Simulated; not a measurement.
## Polymorphs of Sb2Rh

All numbers below come from DFT PBE, scalar-relativistic, plane waves, PAW. All cells share a 420 eV cutoff and Γ-centred k meshes spaced at most 0.3 Å⁻¹ (0.19 for metals, 2π included).

All energies are static (0 K, no zero-point motion). The comparison covers the computed candidates alone. For metals, differences of a few meV/atom aren't resolved. Spin–orbit coupling is left out. No run is spin-polarised.

| # | started from | space group | atoms | V (Å³/atom) | ΔE (meV/atom) | gap on mesh (eV) | rattle test |
| --- | --- | --- | --- | --- | --- | --- | --- |
| 1 | database cell | P2_1/c (No. 14) | 12 | 22.6 | 0 | 0.00 | - |
| 2 | fluorite type | Fm-3m (No. 225) | 3 | 22.8 | 144 | 0.00 | returns |
| 3 | MoSi2 (C11b) type, changed | I4/mmm (No. 139) | 3 | 22.5 | 228 | 0.00 | - |

The lowest structure: Space group P2_1/c (No. 14), monoclinic, a = 6.707 Å, b = 6.648 Å, c = 6.785 Å, β = 116.4°. Sb on Wyckoff site e (4 atoms of the primitive cell) is coordinated by 3 Rh at 2.69–2.71 Å and 1 Sb at 2.90 Å (next Sb at 3.41 Å); Sb on Wyckoff site e (4 atoms of the primitive cell) has 3 Rh at 2.62–2.64 Å and 1 Sb at 2.90 Å (next Sb at 3.41 Å); Rh is coordinated by 6 Sb at 2.62–2.71 Å and 1 Rh at 3.14 Å. Its energy against the elements is -0.45 eV/atom. Formation energies are uncorrected and refer to the lowest elemental structures computed at the same level.

```
Sb Rh
1.0
     6.70719    0.00000    0.00000
     0.00000    6.64802    0.00000
    -3.01698    0.00000    6.07726
Sb Rh
8 4
Cartesian
  -0.1159 4.2332 2.2673
  5.3146 0.9092 0.7713
  3.8061 2.4148 3.8099
  -1.6244 5.7388 5.3059
  1.7821 2.4037 1.0673
  3.4166 5.7277 1.9713
  1.9081 4.2444 5.0100
  0.2736 0.9204 4.1059
  0.9550 6.6449 1.7476
  4.2437 3.3209 1.2910
  2.7353 0.0031 4.3296
  -0.5535 3.3271 4.7862
```

The second: Space group Fm-3m (No. 225), cubic, a = 6.490 Å. Sb has 4 Rh at 2.81 Å and 6 Sb at 3.25 Å; Rh is coordinated by 8 Sb at 2.81 Å.

Cost: 4 runs of about 13 core-minutes in all, on Intel Xeon Platinum 8375C (Ice Lake), Intel Xeon 6975P-C (Granite Rapids) (shared hosts).